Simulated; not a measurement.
# NH₄+ (singlet): trial inputs and their diagnosis at a displaced geometry (v1)

2 inputs are run for NH₄+ (singlet) as typed; the log has to tell whether the result can be used and what must change.

Computed with an electronic-structure code, Gaussian basis. Level: the settings change from run to run.

### 1 The geometry

The geometry is a PBE0/def2-TZVP stationary point (not a proven minimum) with its atoms shifted at random (size 0.040 Å).

5 atoms, charge 1, spin multiplicity 1.

Atoms are counted from 1 here; the program's logs count them from 0.

Bond lengths: N1–H2 1.007 Å, N1–H3 0.940 Å, N1–H4 1.060 Å, N1–H5 1.020 Å. Angles: H2–N1–H3 110.0°, H2–N1–H4 112.6°, H2–N1–H5 115.2°, H3–N1–H4 107.0°, H3–N1–H5 108.3°, H4–N1–H5 103.3°.

As a file:

| atom | x (Å) | y (Å) | z (Å) |
| --- | --- | --- | --- |
| N1 | 0.00600 | -0.00022 | 0.00918 |
| H2 | 0.59551 | 0.57594 | 0.58824 |
| H3 | -0.53979 | -0.54530 | 0.54710 |
| H4 | -0.63863 | 0.56973 | -0.60905 |
| H5 | 0.49953 | -0.59734 | -0.65390 |

### 2 Attempt 1

in.yaml reads:

```yaml
crystal:
  periodic: [false, false, false]
  atoms:
    - {symbol: N, position_ang: [0.006000, -0.000219, 0.009183]}
    - {symbol: H, position_ang: [0.595510, 0.575941, 0.588244]}
    - {symbol: H, position_ang: [-0.539790, -0.545297, 0.547100]}
    - {symbol: H, position_ang: [-0.638629, 0.569733, -0.609048]}
    - {symbol: H, position_ang: [0.499531, -0.597340, -0.653902]}
basis:
  gaussian: {orbitals: def2-SVP}
total_charge: 1
correlation: {active_space: {window: {electrons: 2, orbitals: 2}, places: [1, 2]}}
```

Run with:

```bash
$ dft run in.yaml --threads 1 --pin off --events-out ev --progress --plain --max-ram 2176MiB
```

What it wrote:

```text
Error: invalid value for `correlation.active_space`: name one of window, places and ras
```

Wall time 0.03 s (1 thread of Intel Xeon 6975P-C, shared host).

**Diagnosis.** The run was refused. The active space is defined twice. To mend it, keep one definition.

### 3 Attempt 2

in.yaml reads:

```yaml
crystal:
  periodic: [false, false, false]
  atoms:
    - {symbol: N, position_ang: [0.595510, 0.575941, 0.638244]}
    - {symbol: H, position_ang: [0.595510, 0.575941, 0.588244]}
    - {symbol: H, position_ang: [-0.539790, -0.545297, 0.547100]}
    - {symbol: H, position_ang: [-0.638629, 0.569733, -0.609048]}
    - {symbol: H, position_ang: [0.499531, -0.597340, -0.653902]}
basis:
  gaussian: {orbitals: 6-31G}
total_charge: 1
magnetization: {spin_polarized: true, initial_magnetization: 0}
hamiltonian: {xc: hf}
scf: {lower_state_search: off}
output: {orbitals: {seedname: orbitals}}
```

Launched as before.

What it wrote:

```text
Functional definition: HF
  name "HF"
  cite "Fock, Z. Phys. 61, 126 (1930) doi:10.1007/BF01340294"
  parent pbe
  exchange = exact_x
  correlation = 0
these checks for a lower state are left out or cut short: stability, starts, cluster_reference, orbital_swaps, neighbouring_geometries, increment
260 factors; integrals over basis functions are off by at most 2.9e-4 eV
mean field evaluation 1: about 63.6671 eV, gradient 7.0e1 eV
mean field evaluation 2: about 63.6729 eV, gradient 7.0e1 eV
mean field evaluation 4: about 35.2368 eV, gradient 2.7e1 eV
mean field evaluation 8: about 29.6612 eV, gradient 2.9e-1 eV
mean field 29.66065264 eV, 1.0900088799 hartree, gradient 2.5e-6 eV, S^2 0.000000; 0 other end points of the search recorded, 0 dependent functions left out
reference 29.66065264 eV, 1.0900088799 hartree; 5, 5 occupied and 12, 12 virtual orbitals, 260 factors
Total energy: 29.66065264 eV, 1.0900088799 hartree
Checks for a lower state left out: stability, starts, cluster_reference, orbital_swaps, neighbouring_geometries, increment
```

Run time: 0.06 s. Hardware: 1 thread of Intel Xeon 6975P-C, shared host.

**Diagnosis.** The run converged, which proves nothing about the input. One atom lies on top of another. The shortest distance is 0.05 Å, against 0.94 Å in the geometry of step 1. Its energy belongs to another geometry. Cure: restore its position.

### 4 Summary

```csv
attempt,level,ended,cause,time
1,"CASSCF(2,2)/def2-SVP",refused,the active space is defined twice,0.03 s
2,HF/6-31G,converged,one atom lies on top of another,0.06 s
```

1 refused, 1 converged. The input that converges on a wrong geometry or spin is the dangerous one: no error points at it, so geometry and ⟨S²⟩ have to be checked.
